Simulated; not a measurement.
# MgSiH2 (triplet): wB97M-V, B2PLYP over vertical spin and charge gaps, def2-QZVPP

Aim: run MgSiH2 (triplet) with these functionals over vertical spin and charge gaps, and hold them against the top wave-function level at the same points.

Method: def2-QZVPP, all electrons in the functionals, frozen cores in the correlation of double hybrids and RPA; program: unnamed code, Gaussian basis.

The runs, in order: wB97M-V, B2PLYP, at charge 0, triplet; charge 0, singlet; charge 0, quintet; charge 1, doublet; charge 1, quartet.

2 further runs of the same task are left out: 2 set aside as unsound or not needed.

## (1) The system

The geometry is a PBE0/def2-TZVP stationary point (not a proven minimum).

4 atoms, charge 0, spin multiplicity 3.

Atoms are counted from 1 here; the program's logs count them from 0.

Bond lengths: Si1–Mg2 2.503 Å, Si1–H3 1.500 Å, Mg2–H4 1.699 Å. Angles: Mg2–Si1–H3 130.3°, Si1–Mg2–H4 174.9°.

As a file:

```xyz
4

Si    0.0000   -0.0832    1.1752
Mg    0.0000    0.0546   -1.3241
H     0.0000    1.0060    2.2063
H     0.0000   -0.0044   -3.0218
```

No dispersion term is added; wB97M-V holds VV10 nonlocal correlation.

The geometry shown and the zero of energy belong to the point charge 0, triplet. The yardstick, UCCSD(T), and other wave-function levels (R restricted, U unrestricted, valence and pair active spaces) come from earlier runs.

## (2) wB97M-V, charge 0, triplet

The input, in.yaml:

```yaml
crystal:
  periodic: [false, false, false]
  atoms:
    - {symbol: Si, position_ang: [0.000000, -0.083222, 1.175157]}
    - {symbol: Mg, position_ang: [0.000000, 0.054627, -1.324126]}
    - {symbol: H, position_ang: [0.000000, 1.006015, 2.206323]}
    - {symbol: H, position_ang: [0.000000, -0.004351, -3.021832]}
basis:
  gaussian: {orbitals: "def2-QZVPP.json"}
magnetization: {spin_polarized: true, initial_magnetization: 2}
hamiltonian: {xc: {name: wB97M-V}}
output: {orbitals: {seedname: orbitals}}
```

Run with:

```console
dft run in.yaml --threads 1 --pin off --events-out ev --progress --plain --max-ram 2393MiB
```

What it wrote, shortened:

```text
Functional definition: wB97M-V
  name "wB97M-V"
  cite "Mardirossian & Head-Gordon, J. Chem. Phys. 144, 214110 (2016) doi:10.1063/1.4952647"
  cite "Becke, J. Chem. Phys. 107, 8554 (1997) doi:10.1063/1.475007"
  cite "Vydrov & Van Voorhis, J. Chem. Phys. 133, 244103 (2010) doi:10.1063/1.3521275"
  # Of w^i u^j: cxij and so on, Table III.
[...]
  gx(w, u) = 1 - cx + cx01*u + cx10*w
  gss(w, u) = css00 + css04*u^4 + css10*w + css20*w^2 + css43*w^4*u^3
  gos(w, u) = cos00 + cos10*w + (cos20 + cos21*u)*w^2 + (cos60 + cos61*u)*w^6
[...]
      + integral(e_c_pw_mod_opposite_spin*gos(b97_w_opposite, b97_u_opposite)) + vv10(b, c)
857 factors; their error is unknown
215 factors; integrals over basis functions are off by at most 3.5e-5 eV
[...]
mean field -13351.36122812 eV, -490.6534752556 hartree, gradient 4.9e-5 eV, S^2 2.004076; 0 other end points of the search recorded, 0 dependent functions left out
reference -13351.36128422 eV, -490.6534773174 hartree; 15, 13 occupied and 178, 180 virtual orbitals, 857 factors
Total energy: -13351.36128422 eV, -490.6534773174 hartree
```

Run time: 12 s. Hardware: 1 thread of Intel Xeon Platinum 8488C, shared host; peak memory 0.55 GiB.

From the report: ⟨S²⟩ of the determinant 2.004 (pure triplet: 2.00).

## (3) wB97M-V, charge 0, singlet

in.yaml: that of step 2 with these lines changed.

```diff
@@ -9,3 +9,3 @@
   gaussian: {orbitals: "def2-QZVPP.json"}
-magnetization: {spin_polarized: true, initial_magnetization: 2}
+magnetization: {spin_polarized: true, initial_magnetization: 0}
 hamiltonian: {xc: {name: wB97M-V}}
```

Launched as before.

What it wrote, shortened:

```text
Functional definition: wB97M-V
  name "wB97M-V"
  cite "Mardirossian & Head-Gordon, J. Chem. Phys. 144, 214110 (2016) doi:10.1063/1.4952647"
  cite "Becke, J. Chem. Phys. 107, 8554 (1997) doi:10.1063/1.475007"
  cite "Vydrov & Van Voorhis, J. Chem. Phys. 133, 244103 (2010) doi:10.1063/1.3521275"
  # Of w^i u^j: cxij and so on, Table III.
[...]
  gx(w, u) = 1 - cx + cx01*u + cx10*w
  gss(w, u) = css00 + css04*u^4 + css10*w + css20*w^2 + css43*w^4*u^3
  gos(w, u) = cos00 + cos10*w + (cos20 + cos21*u)*w^2 + (cos60 + cos61*u)*w^6
[...]
      + integral(e_c_pw_mod_opposite_spin*gos(b97_w_opposite, b97_u_opposite)) + vv10(b, c)
857 factors; their error is unknown
215 factors; integrals over basis functions are off by at most 3.5e-5 eV
[...]
mean field -13351.16493392 eV, -490.6462615770 hartree, gradient 1.3e-5 eV, S^2 0.780731; 6 other end points of the search recorded, 0 dependent functions left out
reference -13351.16499073 eV, -490.6462636648 hartree; 14, 14 occupied and 179, 179 virtual orbitals, 857 factors
Total energy: -13351.16499073 eV, -490.6462636648 hartree
```

Wall time 46 s (1 thread of Intel Xeon Platinum 8488C, shared host); peak memory 0.72 GiB.

From the report: ⟨S²⟩ of the determinant 0.781 (pure singlet: 0.00). The determinant is far from a pure spin state, so its energy mixes those of several spin states (harmless only where they are near-degenerate, as at dissociation).

From charge 0, triplet: +4.5 kcal/mol.

## (4) wB97M-V, charge 0, quintet

in.yaml: that of step 3 with these lines changed.

```diff
@@ -9,3 +9,3 @@
   gaussian: {orbitals: "def2-QZVPP.json"}
-magnetization: {spin_polarized: true, initial_magnetization: 0}
+magnetization: {spin_polarized: true, initial_magnetization: 4}
 hamiltonian: {xc: {name: wB97M-V}}
```

The command is unchanged.

What it wrote, shortened:

```text
Functional definition: wB97M-V
  name "wB97M-V"
  cite "Mardirossian & Head-Gordon, J. Chem. Phys. 144, 214110 (2016) doi:10.1063/1.4952647"
  cite "Becke, J. Chem. Phys. 107, 8554 (1997) doi:10.1063/1.475007"
  cite "Vydrov & Van Voorhis, J. Chem. Phys. 133, 244103 (2010) doi:10.1063/1.3521275"
  # Of w^i u^j: cxij and so on, Table III.
[...]
  gx(w, u) = 1 - cx + cx01*u + cx10*w
  gss(w, u) = css00 + css04*u^4 + css10*w + css20*w^2 + css43*w^4*u^3
  gos(w, u) = cos00 + cos10*w + (cos20 + cos21*u)*w^2 + (cos60 + cos61*u)*w^6
[...]
      + integral(e_c_pw_mod_opposite_spin*gos(b97_w_opposite, b97_u_opposite)) + vv10(b, c)
857 factors; their error is unknown
215 factors; integrals over basis functions are off by at most 3.5e-5 eV
[...]
mean field -13346.24407079 eV, -490.4654231924 hartree, gradient 1.9e-5 eV, S^2 6.012895; 5 other end points of the search recorded, 0 dependent functions left out
reference -13346.24412465 eV, -490.4654251717 hartree; 16, 12 occupied and 177, 181 virtual orbitals, 857 factors
Total energy: -13346.24412465 eV, -490.4654251717 hartree
```

It took 33 s on 1 thread of Intel Xeon Platinum 8488C, shared host; peak memory 0.68 GiB.

From the report: ⟨S²⟩ of the determinant 6.013 (pure quintet: 6.00).

From charge 0, triplet: +118.0 kcal/mol.

## (5) wB97M-V, charge 1, doublet

in.yaml: that of step 4 with these lines changed.

```diff
@@ -9,3 +9,4 @@
   gaussian: {orbitals: "def2-QZVPP.json"}
-magnetization: {spin_polarized: true, initial_magnetization: 4}
+total_charge: 1
+magnetization: {spin_polarized: true, initial_magnetization: 1}
 hamiltonian: {xc: {name: wB97M-V}}
```

Launched as before.

What it wrote, shortened:

```text
Functional definition: wB97M-V
  name "wB97M-V"
  cite "Mardirossian & Head-Gordon, J. Chem. Phys. 144, 214110 (2016) doi:10.1063/1.4952647"
  cite "Becke, J. Chem. Phys. 107, 8554 (1997) doi:10.1063/1.475007"
  cite "Vydrov & Van Voorhis, J. Chem. Phys. 133, 244103 (2010) doi:10.1063/1.3521275"
  # Of w^i u^j: cxij and so on, Table III.
[...]
  gx(w, u) = 1 - cx + cx01*u + cx10*w
  gss(w, u) = css00 + css04*u^4 + css10*w + css20*w^2 + css43*w^4*u^3
  gos(w, u) = cos00 + cos10*w + (cos20 + cos21*u)*w^2 + (cos60 + cos61*u)*w^6
[...]
      + integral(e_c_pw_mod_opposite_spin*gos(b97_w_opposite, b97_u_opposite)) + vv10(b, c)
857 factors; their error is unknown
215 factors; integrals over basis functions are off by at most 3.5e-5 eV
[...]
mean field -13343.90102570 eV, -490.3793178735 hartree, gradient 1.8e-5 eV, S^2 0.753073; 1 other end points of the search recorded, 0 dependent functions left out
reference -13343.90108340 eV, -490.3793199940 hartree; 14, 13 occupied and 179, 180 virtual orbitals, 857 factors
Total energy: -13343.90108340 eV, -490.3793199940 hartree
```

Wall time 24 s (1 thread of Intel Xeon Platinum 8488C, shared host); peak memory 0.68 GiB.

From the report: ⟨S²⟩ of the determinant 0.753 (pure doublet: 0.75).

From charge 0, triplet: +172.0 kcal/mol.

## (6) wB97M-V, charge 1, quartet

in.yaml: that of step 5 with these lines changed.

```diff
@@ -10,3 +10,3 @@
 total_charge: 1
-magnetization: {spin_polarized: true, initial_magnetization: 1}
+magnetization: {spin_polarized: true, initial_magnetization: 3}
 hamiltonian: {xc: {name: wB97M-V}}
```

Same command.

What it wrote, shortened:

```text
Functional definition: wB97M-V
  name "wB97M-V"
  cite "Mardirossian & Head-Gordon, J. Chem. Phys. 144, 214110 (2016) doi:10.1063/1.4952647"
  cite "Becke, J. Chem. Phys. 107, 8554 (1997) doi:10.1063/1.475007"
  cite "Vydrov & Van Voorhis, J. Chem. Phys. 133, 244103 (2010) doi:10.1063/1.3521275"
  # Of w^i u^j: cxij and so on, Table III.
[...]
  gx(w, u) = 1 - cx + cx01*u + cx10*w
  gss(w, u) = css00 + css04*u^4 + css10*w + css20*w^2 + css43*w^4*u^3
  gos(w, u) = cos00 + cos10*w + (cos20 + cos21*u)*w^2 + (cos60 + cos61*u)*w^6
[...]
      + integral(e_c_pw_mod_opposite_spin*gos(b97_w_opposite, b97_u_opposite)) + vv10(b, c)
857 factors; their error is unknown
215 factors; integrals over basis functions are off by at most 3.5e-5 eV
[...]
mean field -13341.58052622 eV, -490.2940410906 hartree, gradient 7.8e-5 eV, S^2 3.778940; 2 other end points of the search recorded, 0 dependent functions left out
reference -13341.58057946 eV, -490.2940430472 hartree; 15, 12 occupied and 178, 181 virtual orbitals, 857 factors
Total energy: -13341.58057946 eV, -490.2940430472 hartree
```

It took 16 s on 1 thread of Intel Xeon Platinum 8488C, shared host; peak memory 0.55 GiB.

From the report: ⟨S²⟩ of the determinant 3.779 (pure quartet: 3.75).

From charge 0, triplet: +225.5 kcal/mol.

## (7) B2PLYP, charge 0, triplet

in.yaml: that of step 6 with these lines changed.

```diff
@@ -9,5 +9,4 @@
   gaussian: {orbitals: "def2-QZVPP.json"}
-total_charge: 1
-magnetization: {spin_polarized: true, initial_magnetization: 3}
-hamiltonian: {xc: {name: wB97M-V}}
-output: {orbitals: {seedname: orbitals}}
+magnetization: {spin_polarized: true, initial_magnetization: 2}
+hamiltonian: {xc: {name: B2PLYP}}
+correlation: {electrons: outside_noble_gas}
```

The command is unchanged.

What it wrote, shortened:

```text
Functional definition: B2PLYP
  name "B2PLYP"
  cite "Grimme, J. Chem. Phys. 124, 034108 (2006) doi:10.1063/1.2148954"
  cite "Becke, Phys. Rev. A 38, 3098 (1988) doi:10.1103/PhysRevA.38.3098"
  cite "Lee, Yang & Parr, Phys. Rev. B 37, 785 (1988) doi:10.1103/PhysRevB.37.785"
[...]
1170 factors; integrals over basis functions are off by at most 1.0e-3 eV
[...]
mean field -13344.91593645 eV, -490.4166151557 hartree, gradient 8.5e-6 eV, S^2 2.014718; 0 other end points of the search recorded, 0 dependent functions left out
10 core orbitals not correlated: weight in the atoms' cores, before any rotation towards them, 1.000 or more for the frozen orbitals, at most 0.000 for the correlated occupied ones
reference -13344.91609101 eV, -490.4166208356 hartree; 5, 3 occupied and 178, 180 virtual orbitals, 1170 factors
second order -4.59845522 eV of doubles, -0.00000000 eV of singles
Total energy: -13346.15767392 eV, -490.4622481659 hartree
```

Run time: 7 s. Hardware: 1 thread of Intel Xeon Platinum 8488C, shared host; peak memory 0.42 GiB.

From the report: ⟨S²⟩ of the determinant 2.015 (pure triplet: 2.00).

## (8) B2PLYP, charge 0, singlet

in.yaml: that of step 7 with these lines changed.

```diff
@@ -9,3 +9,3 @@
   gaussian: {orbitals: "def2-QZVPP.json"}
-magnetization: {spin_polarized: true, initial_magnetization: 2}
+magnetization: {spin_polarized: true, initial_magnetization: 0}
 hamiltonian: {xc: {name: B2PLYP}}
```

Same command.

What it wrote, shortened:

```text
Functional definition: B2PLYP
  name "B2PLYP"
  cite "Grimme, J. Chem. Phys. 124, 034108 (2006) doi:10.1063/1.2148954"
  cite "Becke, Phys. Rev. A 38, 3098 (1988) doi:10.1103/PhysRevA.38.3098"
  cite "Lee, Yang & Parr, Phys. Rev. B 37, 785 (1988) doi:10.1103/PhysRevB.37.785"
[...]
1170 factors; integrals over basis functions are off by at most 1.0e-3 eV
[...]
mean field -13344.76235533 eV, -490.4109711537 hartree, gradient 4.0e-6 eV, S^2 0.935180; 5 other end points of the search recorded, 0 dependent functions left out
10 core orbitals not correlated: weight in the atoms' cores, before any rotation towards them, 1.000 or more for the frozen orbitals, at most 0.000 for the correlated occupied ones
reference -13344.76250960 eV, -490.4109768230 hartree; 4, 4 occupied and 179, 179 virtual orbitals, 1170 factors
second order -4.60259184 eV of doubles, -0.00000000 eV of singles
Total energy: -13346.00520940 eV, -490.4566451982 hartree
```

Run time: 24 s. Hardware: 1 thread of Intel Xeon Platinum 8488C, shared host; peak memory 0.51 GiB.

From the report: ⟨S²⟩ of the determinant 0.935 (pure singlet: 0.00). The determinant is far from a pure spin state, so its energy mixes those of several spin states (harmless only where they are near-degenerate, as at dissociation).

From charge 0, triplet: +3.5 kcal/mol.

## (9) B2PLYP, charge 0, quintet

in.yaml: that of step 8 with these lines changed.

```diff
@@ -9,3 +9,3 @@
   gaussian: {orbitals: "def2-QZVPP.json"}
-magnetization: {spin_polarized: true, initial_magnetization: 0}
+magnetization: {spin_polarized: true, initial_magnetization: 4}
 hamiltonian: {xc: {name: B2PLYP}}
```

Same command.

What it wrote, shortened:

```text
Functional definition: B2PLYP
  name "B2PLYP"
  cite "Grimme, J. Chem. Phys. 124, 034108 (2006) doi:10.1063/1.2148954"
  cite "Becke, Phys. Rev. A 38, 3098 (1988) doi:10.1103/PhysRevA.38.3098"
  cite "Lee, Yang & Parr, Phys. Rev. B 37, 785 (1988) doi:10.1103/PhysRevB.37.785"
[...]
1170 factors; integrals over basis functions are off by at most 1.0e-3 eV
[...]
mean field -13340.07698032 eV, -490.2387867978 hartree, gradient 2.6e-6 eV, S^2 6.022664; 6 other end points of the search recorded, 0 dependent functions left out
10 core orbitals not correlated: weight in the atoms' cores, before any rotation towards them, 1.000 or more for the frozen orbitals, at most 0.000 for the correlated occupied ones
reference -13340.07713715 eV, -490.2387925611 hartree; 6, 2 occupied and 177, 181 virtual orbitals, 1170 factors
second order -4.16709473 eV of doubles, -0.00000000 eV of singles
Total energy: -13341.20225272 eV, -490.2801397959 hartree
```

Run time: 17 s. Hardware: 1 thread of Intel Xeon Platinum 8488C, shared host; peak memory 0.45 GiB.

From the report: ⟨S²⟩ of the determinant 6.023 (pure quintet: 6.00).

From charge 0, triplet: +114.3 kcal/mol.

## (10) B2PLYP, charge 1, doublet

in.yaml: that of step 9 with these lines changed.

```diff
@@ -9,3 +9,4 @@
   gaussian: {orbitals: "def2-QZVPP.json"}
-magnetization: {spin_polarized: true, initial_magnetization: 4}
+total_charge: 1
+magnetization: {spin_polarized: true, initial_magnetization: 1}
 hamiltonian: {xc: {name: B2PLYP}}
```

Same command.

What it wrote, shortened:

```text
Functional definition: B2PLYP
  name "B2PLYP"
  cite "Grimme, J. Chem. Phys. 124, 034108 (2006) doi:10.1063/1.2148954"
  cite "Becke, Phys. Rev. A 38, 3098 (1988) doi:10.1103/PhysRevA.38.3098"
  cite "Lee, Yang & Parr, Phys. Rev. B 37, 785 (1988) doi:10.1103/PhysRevB.37.785"
[...]
1170 factors; integrals over basis functions are off by at most 1.0e-3 eV
[...]
mean field -13337.56980757 eV, -490.1466498987 hartree, gradient 9.0e-6 eV, S^2 0.760966; 2 other end points of the search recorded, 0 dependent functions left out
10 core orbitals not correlated: weight in the atoms' cores, before any rotation towards them, 1.000 or more for the frozen orbitals, at most 0.000 for the correlated occupied ones
reference -13337.56996738 eV, -490.1466557715 hartree; 4, 3 occupied and 179, 180 virtual orbitals, 1170 factors
second order -3.99742062 eV of doubles, -0.00000000 eV of singles
Total energy: -13338.64927094 eV, -490.1863194460 hartree
```

Wall time 9.5 s (1 thread of Intel Xeon Platinum 8488C, shared host); peak memory 0.42 GiB.

From the report: ⟨S²⟩ of the determinant 0.761 (pure doublet: 0.75).

From charge 0, triplet: +173.1 kcal/mol.

## (11) B2PLYP, charge 1, quartet

in.yaml: that of step 10 with these lines changed.

```diff
@@ -10,3 +10,3 @@
 total_charge: 1
-magnetization: {spin_polarized: true, initial_magnetization: 1}
+magnetization: {spin_polarized: true, initial_magnetization: 3}
 hamiltonian: {xc: {name: B2PLYP}}
```

The command is unchanged.

What it wrote, shortened:

```text
Functional definition: B2PLYP
  name "B2PLYP"
  cite "Grimme, J. Chem. Phys. 124, 034108 (2006) doi:10.1063/1.2148954"
  cite "Becke, Phys. Rev. A 38, 3098 (1988) doi:10.1103/PhysRevA.38.3098"
  cite "Lee, Yang & Parr, Phys. Rev. B 37, 785 (1988) doi:10.1103/PhysRevB.37.785"
[...]
1170 factors; integrals over basis functions are off by at most 1.0e-3 eV
[...]
mean field -13335.50238531 eV, -490.0706735320 hartree, gradient 8.1e-6 eV, S^2 3.803644; 3 other end points of the search recorded, 0 dependent functions left out
10 core orbitals not correlated: weight in the atoms' cores, before any rotation towards them, 1.000 or more for the frozen orbitals, at most 0.000 for the correlated occupied ones
reference -13335.50253740 eV, -490.0706791210 hartree; 5, 2 occupied and 178, 181 virtual orbitals, 1170 factors
second order -3.75812936 eV of doubles, -0.00000000 eV of singles
Total energy: -13336.51723232 eV, -490.1079684718 hartree
```

It took 13 s on 1 thread of Intel Xeon Platinum 8488C, shared host; peak memory 0.41 GiB.

From the report: ⟨S²⟩ of the determinant 3.804 (pure quartet: 3.75).

From charge 0, triplet: +222.3 kcal/mol.

## (12) The comparison

No level is safe as a reference over these points; UCCSD(T) serves as a yardstick only. It comes from earlier runs at the same points. Energies in kcal/mol, counted from charge 0, triplet; blanks weren't run or aren't comparable.

| level | triplet to singlet | triplet to quintet | ionisation to the doublet cation | ionisation to the quartet cation |
| --- | --- | --- | --- | --- |
| UCCSD(T) |  | 113.9 | 175.8 | 226.2 |
| wB97M-V | 4.5 | 118.0 | 172.0 | 225.5 |
| B2PLYP | 3.5 | 114.3 | 173.1 | 222.3 |

Largest miss and mean time a point (UCCSD(T) took 1.9 min a point; shared hosts):

| level | largest miss (kcal/mol) | where | time a point |
| --- | --- | --- | --- |
| wB97M-V | +4.1 | triplet to quintet | 26 s |
| B2PLYP | -3.9 | ionisation to the quartet cation | 14 s |

## (13) What came out

```
                                  quantity                                             value
              triplet to quintet, UCCSD(T)                                    113.9 kcal/mol
ionisation to the doublet cation, UCCSD(T)                                    175.8 kcal/mol
ionisation to the quartet cation, UCCSD(T)                                    226.2 kcal/mol
                     largest miss, wB97M-V                +4.1 kcal/mol (triplet to quintet)
                      largest miss, B2PLYP  -3.9 kcal/mol (ionisation to the quartet cation)
```

In words: Misses are known at 3 of 4 points at best, and only functionals with that many are ranked. Of the functionals, B2PLYP keep the smallest largest miss at the points compared (at most 3.9 kcal/mol) and wB97M-V strays most (4.1 kcal/mol, at triplet to quintet). wB97M-V, B2PLYP clearly break the spin symmetry at some points (⟨S²⟩ up to 0.94 above the pure value), so energy there is bought with a mixed spin. Functionals and the yardstick converge differently with the basis, so part of each miss in def2-QZVPP is the basis. The yardstick itself may be off where one determinant is a poor start.
